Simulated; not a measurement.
In plane-wave PAW r²SCAN, TiPbO3 in the cubic perovskite structure (Pm-3m) relaxes to a = 3.935 Å. Pb has 12 nearest neighbours from 2.78 Å (cuboctahedral); Ti has 6 nearest neighbours from 1.97 Å (octahedral). Its formation energy from the elements is -2.49 eV/atom, with no fitted shifts.

It is gapped at this level: 1.92 eV (smallest direct gap 1.92 eV). The valence maximum lies at X and the conduction minimum at Γ. HSE06 on the same cell gives 2.72 eV. Gap from r²SCAN with spin–orbit coupling: 1.88 eV. The hole mass is 0.24, 0.76, 0.76 mₑ (principal values).

The bulk modulus is 193 GPa. The relaxed-ion elastic constants in GPa are C11 = 320, C12 = 129, C44 = 109. The elastic constants imply a Debye temperature near 509 K. Perturbation theory gives ε∞ = 7.59. Born charges are Pb +3.87, Ti +7.09, O -3.65 e. The phonon dispersion is unstable, down to 174i cm⁻¹. Without the LO–TO term the highest mode at Γ lies at 485 cm⁻¹. Bader charges are Pb +1.45, Ti +2.35, O -1.27 e.

Measured, for comparison: a (Å) 3.930 [0 K or low temperature; 0 K; as given in D. I. Bilc, R. Orlando, R. Shaltaf et al., Physical Review B (2008), arXiv:0805.0753] against 3.935. The calculation is for a static lattice.

This is a known high-temperature phase of the composition, computed here at zero pressure and temperature. The r²SCAN relaxation kept the symmetry of its start. The run is not spin-polarised. The references are the lowest solids computed at this level, not always the standard phases (solids in place of the gases). Scalar-relativistic: spin–orbit coupling is off unless named, which matters more the heavier the elements.

Potentials: the later of the program's two PAW sets.
